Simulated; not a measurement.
hcp Zn, relaxed (plane waves) with several functionals, most of them with a dispersion correction or nonlocal correlation. Each gives its own volume and its own bulk modulus:

```csv
level,V0 (Å³/atom),bulk modulus (GPa),ln V0,ln B0
PBEsol-D3(BJ),13.298,83.64,2.5876,4.4265
r²SCAN+rVV10,14.212,81.56,2.6541,4.4013
PBEsol,14.223,81.76,2.6549,4.4038
r²SCAN-D4,14.251,80.95,2.6568,4.3938
PBE-D4,14.542,76.19,2.6770,4.3332
rVV10,15.587,51.60,2.7464,3.9435
```

Fit a straight line to ln B0 against ln V0. What does it predict for PBE, whose volume is 15.242 Å³/atom?

With x = ln V0 and y = ln B0: means 2.66280 and 4.31702; Σ(Δx Δy) = -0.04111, Σ(Δx²) = 0.01302, so the slope is -3.16. At x = 2.7241 the line gives y = 4.31702 + (-3.16) × (2.7241 − 2.66280) = 4.1233, or 61.76 GPa. The run with PBE gives 62.49 GPa, +1.2 % from the line. The rows used scatter about it by up to 12.0 %, while the largest value lies 62 % above the smallest. The PBEsol-D3(BJ) row, at one end of the line, is the least certain: its equation-of-state fit gives an implausible pressure derivative of about 25, and a fit to the pressures gives 87.3 GPa instead of 83.6.

Measured: 69.7 GPa (measured, zero-point energy and finite temperature contributions removed, our sources range from 64.7 to 69.7; as tabulated in doi:10.1021/acs.jctc.3c00612).

The program's density-functional and Hartree–Fock values are scalar-relativistic unless marked +SOC, with PAW data made under PBE.

The program is a quantum-chemistry and plane-wave code.
